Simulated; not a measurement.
# AlNH (quartet): one geometry, many settings at distance N2–H3 = 1.403 Å, part 2 of 2

Gaussian basis; the settings change from run to run. Earlier steps stand in the parts before.

## Step 7: MRCISD+Q(relaxed)(3,7)/6-31G

in.yaml

```yaml
crystal:
  periodic: [false, false, false]
  atoms:
    - {symbol: Al, position_ang: [0.000000, -0.023612, 0.693454]}
    - {symbol: N, position_ang: [0.000000, 0.129149, -1.209395]}
    - {symbol: H, position_ang: [0.000000, -1.162619, -1.756886]}
basis:
  gaussian: {orbitals: 6-31G}
magnetization: {spin_polarized: false, initial_magnetization: 3}
correlation: {method: fic_mrcisd_q_relaxed, electrons: outside_noble_gas, active_space: {window: {electrons: 3, orbitals: 7}, states: [{multiplicity: 4, weights: [1, 1, 1, 1]}]}}
```

Launch:

```console
$ dft run in.yaml --threads 1 --pin off --events-out ev --progress --plain --max-ram 2393MiB
```

The log of the run:

```text
Functional definition: HF
  name "HF"
  cite "Fock, Z. Phys. 61, 126 (1930) doi:10.1007/BF01340294"
  parent pbe
  exchange = exact_x
  correlation = 0
518 factors; integrals over basis functions are off by at most 9.6e-8 eV
mean field evaluation 1: about -8072.1965 eV, gradient 1.0e1 eV
mean field evaluation 2: about -8072.2466 eV, gradient 1.0e1 eV
mean field evaluation 4: about -8073.5100 eV, gradient 2.9e0 eV
mean field evaluation 8: about -8074.0700 eV, gradient 1.2e0 eV
mean field evaluation 16: about -8074.1422 eV, gradient 2.2e-6 eV
mean field evaluation 32: about -8074.1427 eV, gradient 7.0e-5 eV
mean field evaluation 64: about -8074.1407 eV, gradient 1.9e-1 eV
mean field evaluation 96: about -8074.1425 eV, gradient 3.1e-2 eV
mean field evaluation 128: about -8074.1399 eV, gradient 4.0e-1 eV
mean field evaluation 160: about -8073.3976 eV, gradient 8.2e-4 eV
mean field evaluation 192: about -8074.1419 eV, gradient 1.3e-1 eV
mean field evaluation 224: about -8074.0623 eV, gradient 4.3e-1 eV
mean field -8074.14265474 eV, -296.7192697111 hartree, gradient 1.5e-6 eV, S^2 3.750000; 17 other end points of the search recorded, 0 dependent functions left out
reference -8074.14215439 eV, -296.7192513237 hartree; 12, 9 occupied and 12, 15 virtual orbitals, 518 factors
state -8073.58774686 eV, -296.6988772227 hartree
state -8073.50433082 eV, -296.6958117400 hartree
state -8072.79463261 eV, -296.6697308117 hartree
state -8070.17229322 eV, -296.5733616167 hartree
contracted CI cycle   1: correlation 0.00000000 eV, 0.0000000000 hartree, residual 1.32e1 eV
contracted CI cycle   2: correlation -3.19959781 eV, -0.1175830506 hartree, residual 3.81e0 eV
contracted CI cycle   3: correlation -3.65566851 eV, -0.1343433397 hartree, residual 1.82e0 eV
contracted CI cycle   4: correlation -3.73799499 eV, -0.1373687822 hartree, residual 9.53e-1 eV
contracted CI cycle   5: correlation -3.76366164 eV, -0.1383120142 hartree, residual 4.85e-1 eV
contracted CI cycle   6: correlation -3.77174786 eV, -0.1386091773 hartree, residual 2.84e-1 eV
contracted CI cycle   7: correlation -3.77403214 eV, -0.1386931230 hartree, residual 1.65e-1 eV
contracted CI cycle   8: correlation -3.77473104 eV, -0.1387188070 hartree, residual 6.81e-2 eV
contracted CI cycle   9: correlation -3.77484446 eV, -0.1387229752 hartree, residual 2.90e-2 eV
contracted CI cycle  10: correlation -3.77486596 eV, -0.1387237655 hartree, residual 1.31e-2 eV
contracted CI cycle  11: correlation -3.77487128 eV, -0.1387239607 hartree, residual 6.56e-3 eV
contracted CI cycle  12: correlation -3.77487267 eV, -0.1387240117 hartree, residual 3.80e-3 eV
contracted CI cycle  13: correlation -3.77487311 eV, -0.1387240281 hartree, residual 1.97e-3 eV
contracted CI cycle  14: correlation -3.77487322 eV, -0.1387240321 hartree, residual 9.15e-4 eV
contracted CI cycle  15: correlation -3.77487324 eV, -0.1387240330 hartree, residual 4.10e-4 eV
state -8073.58774686 eV, -296.6988772227 hartree; corrected -8078.15772740 eV, -296.8668209099 hartree
contracted CI cycle   1: correlation 0.00000000 eV, 0.0000000000 hartree, residual 1.32e1 eV
contracted CI cycle   2: correlation -3.17947463 eV, -0.1168435375 hartree, residual 3.77e0 eV
contracted CI cycle   3: correlation -3.64172110 eV, -0.1338307819 hartree, residual 1.72e0 eV
contracted CI cycle   4: correlation -3.72459097 eV, -0.1368761936 hartree, residual 8.54e-1 eV
contracted CI cycle   5: correlation -3.74854669 eV, -0.1377565499 hartree, residual 4.56e-1 eV
contracted CI cycle   6: correlation -3.75662420 eV, -0.1380533929 hartree, residual 2.48e-1 eV
contracted CI cycle   7: correlation -3.75876691 eV, -0.1381321363 hartree, residual 1.10e-1 eV
contracted CI cycle   8: correlation -3.75908431 eV, -0.1381438005 hartree, residual 4.22e-2 eV
contracted CI cycle   9: correlation -3.75912930 eV, -0.1381454536 hartree, residual 1.58e-2 eV
contracted CI cycle  10: correlation -3.75913601 eV, -0.1381457004 hartree, residual 6.74e-3 eV
contracted CI cycle  11: correlation -3.75913729 eV, -0.1381457474 hartree, residual 3.49e-3 eV
contracted CI cycle  12: correlation -3.75913769 eV, -0.1381457619 hartree, residual 1.72e-3 eV
contracted CI cycle  13: correlation -3.75913778 eV, -0.1381457654 hartree, residual 8.54e-4 eV
state -8073.50433082 eV, -296.6958117400 hartree; corrected -8078.05259473 eV, -296.8629573557 hartree
contracted CI cycle   1: correlation 0.00000000 eV, 0.0000000000 hartree, residual 1.35e1 eV
contracted CI cycle   2: correlation -3.25477753 eV, -0.1196108681 hartree, residual 3.78e0 eV
contracted CI cycle   3: correlation -3.61387736 eV, -0.1328075436 hartree, residual 1.49e0 eV
contracted CI cycle   4: correlation -3.66348189 eV, -0.1346304763 hartree, residual 6.21e-1 eV
contracted CI cycle   5: correlation -3.67289180 eV, -0.1349762841 hartree, residual 2.71e-1 eV
contracted CI cycle   6: correlation -3.67488978 eV, -0.1350497086 hartree, residual 1.30e-1 eV
contracted CI cycle   7: correlation -3.67543190 eV, -0.1350696312 hartree, residual 8.09e-2 eV
contracted CI cycle   8: correlation -3.67568419 eV, -0.1350789025 hartree, residual 5.16e-2 eV
contracted CI cycle   9: correlation -3.67579228 eV, -0.1350828746 hartree, residual 3.45e-2 eV
contracted CI cycle  10: correlation -3.67583962 eV, -0.1350846143 hartree, residual 2.43e-2 eV
contracted CI cycle  11: correlation -3.67586190 eV, -0.1350854331 hartree, residual 1.63e-2 eV
contracted CI cycle  12: correlation -3.67587074 eV, -0.1350857582 hartree, residual 1.01e-2 eV
contracted CI cycle  13: correlation -3.67587398 eV, -0.1350858773 hartree, residual 5.84e-3 eV
contracted CI cycle  14: correlation -3.67587495 eV, -0.1350859129 hartree, residual 2.80e-3 eV
contracted CI cycle  15: correlation -3.67587517 eV, -0.1350859211 hartree, residual 1.27e-3 eV
state -8072.79463261 eV, -296.6697308117 hartree; corrected -8076.94083108 eV, -296.8221007951 hartree
contracted CI cycle   1: correlation -0.00000000 eV, -0.0000000000 hartree, residual 1.33e1 eV
contracted CI cycle   2: correlation -3.35400816 eV, -0.1232575266 hartree, residual 3.95e0 eV
contracted CI cycle   3: correlation -3.77155748 eV, -0.1386021810 hartree, residual 2.83e0 eV
contracted CI cycle   4: correlation -3.91599586 eV, -0.1439101937 hartree, residual 1.31e0 eV
contracted CI cycle   5: correlation -4.06576777 eV, -0.1494142095 hartree, residual 2.40e0 eV
contracted CI cycle   6: correlation -3.77080263 eV, -0.1385744406 hartree, residual 2.46e0 eV
contracted CI cycle   7: correlation -3.89404203 eV, -0.1431034050 hartree, residual 9.96e-1 eV
contracted CI cycle   8: correlation -3.94807499 eV, -0.1450890796 hartree, residual 1.24e0 eV
contracted CI cycle   9: correlation -3.75287346 eV, -0.1379155557 hartree, residual 2.84e0 eV
contracted CI cycle  10: correlation -3.87204672 eV, -0.1422950924 hartree, residual 7.43e-1 eV
contracted CI cycle  11: correlation -3.89113758 eV, -0.1429966686 hartree, residual 5.21e-1 eV
contracted CI cycle  12: correlation -3.90884014 eV, -0.1436472255 hartree, residual 5.94e-1 eV
contracted CI cycle  13: correlation -3.87359390 eV, -0.1423519503 hartree, residual 1.25e0 eV
contracted CI cycle  14: correlation -3.89400640 eV, -0.1431020957 hartree, residual 3.11e-1 eV
contracted CI cycle  15: correlation -3.89848536 eV, -0.1432666946 hartree, residual 2.71e-1 eV
contracted CI cycle  16: correlation -3.90140180 eV, -0.1433738717 hartree, residual 2.24e-1 eV
contracted CI cycle  17: correlation -3.91177140 eV, -0.1437549476 hartree, residual 8.96e-1 eV
contracted CI cycle  18: correlation -3.89716043 eV, -0.1432180042 hartree, residual 2.77e-1 eV
contracted CI cycle  19: correlation -3.90078434 eV, -0.1433511805 hartree, residual 2.54e-1 eV
contracted CI cycle  20: correlation -3.90387097 eV, -0.1434646121 hartree, residual 2.93e-1 eV
contracted CI cycle  21: correlation -3.87130935 eV, -0.1422679945 hartree, residual 1.84e0 eV
contracted CI cycle  22: correlation -3.89990195 eV, -0.1433187533 hartree, residual 2.39e-1 eV
contracted CI cycle  23: correlation -3.90200236 eV, -0.1433959417 hartree, residual 1.53e-1 eV
contracted CI cycle  24: correlation -3.90335996 eV, -0.1434458327 hartree, residual 1.35e-1 eV
contracted CI cycle  25: correlation -3.92580488 eV, -0.1442706683 hartree, residual 3.10e0 eV
contracted CI cycle  26: correlation -3.90197856 eV, -0.1433950672 hartree, residual 1.39e-1 eV
contracted CI cycle  27: correlation -3.90282669 eV, -0.1434262356 hartree, residual 9.98e-2 eV
contracted CI cycle  28: correlation -3.90342524 eV, -0.1434482316 hartree, residual 9.82e-2 eV
contracted CI cycle  29: correlation -3.89495096 eV, -0.1431368077 hartree, residual 1.73e0 eV
contracted CI cycle  30: correlation -3.90265331 eV, -0.1434198638 hartree, residual 7.56e-2 eV
contracted CI cycle  31: correlation -3.90297638 eV, -0.1434317365 hartree, residual 7.07e-2 eV
contracted CI cycle  32: correlation -3.90346235 eV, -0.1434495954 hartree, residual 1.51e-1 eV
contracted CI cycle  33: correlation -3.90264381 eV, -0.1434195147 hartree, residual 9.87e-2 eV
contracted CI cycle  34: correlation -3.90288044 eV, -0.1434282108 hartree, residual 3.51e-2 eV
contracted CI cycle  35: correlation -3.90295222 eV, -0.1434308484 hartree, residual 4.20e-2 eV
contracted CI cycle  36: correlation -3.90308265 eV, -0.1434356417 hartree, residual 5.59e-2 eV
contracted CI cycle  37: correlation -3.90283956 eV, -0.1434267086 hartree, residual 7.26e-2 eV
contracted CI cycle  38: correlation -3.90294261 eV, -0.1434304954 hartree, residual 2.36e-2 eV
contracted CI cycle  39: correlation -3.90298307 eV, -0.1434319822 hartree, residual 3.43e-2 eV
contracted CI cycle  40: correlation -3.90305086 eV, -0.1434344734 hartree, residual 3.58e-2 eV
contracted CI cycle  41: correlation -3.90289019 eV, -0.1434285690 hartree, residual 7.19e-2 eV
contracted CI cycle  42: correlation -3.90296412 eV, -0.1434312859 hartree, residual 1.86e-2 eV
contracted CI cycle  43: correlation -3.90299512 eV, -0.1434324253 hartree, residual 2.77e-2 eV
contracted CI cycle  44: correlation -3.90318305 eV, -0.1434393313 hartree, residual 1.35e-1 eV
contracted CI cycle  45: correlation -3.90295624 eV, -0.1434309962 hartree, residual 2.88e-2 eV
contracted CI cycle  46: correlation -3.90297983 eV, -0.1434318634 hartree, residual 1.21e-2 eV
contracted CI cycle  47: correlation -3.90298908 eV, -0.1434322030 hartree, residual 1.31e-2 eV
contracted CI cycle  48: correlation -3.90300851 eV, -0.1434329172 hartree, residual 2.55e-2 eV
contracted CI cycle  49: correlation -3.90297971 eV, -0.1434318589 hartree, residual 1.98e-2 eV
contracted CI cycle  50: correlation -3.90298638 eV, -0.1434321039 hartree, residual 5.60e-3 eV
contracted CI cycle  51: correlation -3.90298894 eV, -0.1434321978 hartree, residual 8.46e-3 eV
contracted CI cycle  52: correlation -3.90300393 eV, -0.1434327489 hartree, residual 3.18e-2 eV
contracted CI cycle  53: correlation -3.90298525 eV, -0.1434320624 hartree, residual 9.98e-3 eV
contracted CI cycle  54: correlation -3.90298720 eV, -0.1434321342 hartree, residual 3.96e-3 eV
contracted CI cycle  55: correlation -3.90298909 eV, -0.1434322036 hartree, residual 7.91e-3 eV
contracted CI cycle  56: correlation -3.90298444 eV, -0.1434320326 hartree, residual 9.18e-3 eV
contracted CI cycle  57: correlation -3.90298686 eV, -0.1434321216 hartree, residual 4.64e-3 eV
contracted CI cycle  58: correlation -3.90298751 eV, -0.1434321455 hartree, residual 2.53e-3 eV
contracted CI cycle  59: correlation -3.90298816 eV, -0.1434321694 hartree, residual 4.81e-3 eV
contracted CI cycle  60: correlation -3.90298461 eV, -0.1434320389 hartree, residual 1.43e-2 eV
contracted CI cycle  61: correlation -3.90298750 eV, -0.1434321450 hartree, residual 3.63e-3 eV
contracted CI cycle  62: correlation -3.90298786 eV, -0.1434321584 hartree, residual 1.64e-3 eV
contracted CI cycle  63: correlation -3.90298816 eV, -0.1434321694 hartree, residual 3.30e-3 eV
contracted CI cycle  64: correlation -3.90299759 eV, -0.1434325161 hartree, residual 5.85e-2 eV
contracted CI cycle  65: correlation -3.90298775 eV, -0.1434321543 hartree, residual 2.90e-3 eV
contracted CI cycle  66: correlation -3.90298800 eV, -0.1434321633 hartree, residual 1.27e-3 eV
contracted CI cycle  67: correlation -3.90298822 eV, -0.1434321717 hartree, residual 3.38e-3 eV
contracted CI cycle  68: correlation -3.90298757 eV, -0.1434321476 hartree, residual 4.40e-3 eV
contracted CI cycle  69: correlation -3.90298794 eV, -0.1434321613 hartree, residual 1.24e-3 eV
state -8070.17229322 eV, -296.5733616167 hartree; corrected -8074.90407575 eV, -296.7472514174 hartree
Total energy: -8077.01380724 eV, -296.8247826195 hartree
```

Wall time 4.6 s (1 thread of Arm Neoverse V2, shared host).

From the report: 20 determinants; active occupations (of the averaged states) 1.00, 0.99, 0.25, 0.25, 0.25, 0.25, 0.00.

## Step 8: All runs side by side

 † marks a result that the program doubts.

| level | correlated | functions | energy (eV) | time |
| --- | --- | --- | --- | --- |
| CISD/STO-3G | valence | 15 | -7977.2537 | 0.27 s |
| MRCISD+Q(7,7)/6-31G | valence | 24 | -8077.9663 | 3.5 s |
| CASCI(3,6)/6-31G (relativity set) |  | 24 | -8085.6811 | 0.54 s |
| NEVPT4(SD)(3,5)/cc-pVDZ † | outside noble gas | 37 | -8081.0318 | 2.5 s |
| MP2 on ROHF/def2-mTZVP | valence | 44 | -8080.7080 | 2.4 s |
| MRCISD+Q(relaxed)(3,7)/6-31G (mean of several states) | outside noble gas | 24 | -8077.0138 | 4.6 s |

## Step 9: What came out

The summary covers parts 1 to 2.

```
quantity                                                         value
    runs                                                             6
quickest                                           CISD/STO-3G, 0.27 s
 slowest  MRCISD+Q(relaxed)(3,7)/6-31G (mean of several states), 4.6 s
```

What this shows: Total energies in different bases, with other cores or another treatment of relativity can't be set against each other. MRCISD+Q(relaxed)(3,7)/6-31G (mean of several states) took 17 times as long as CISD/STO-3G; the jobs differ in more than the method.
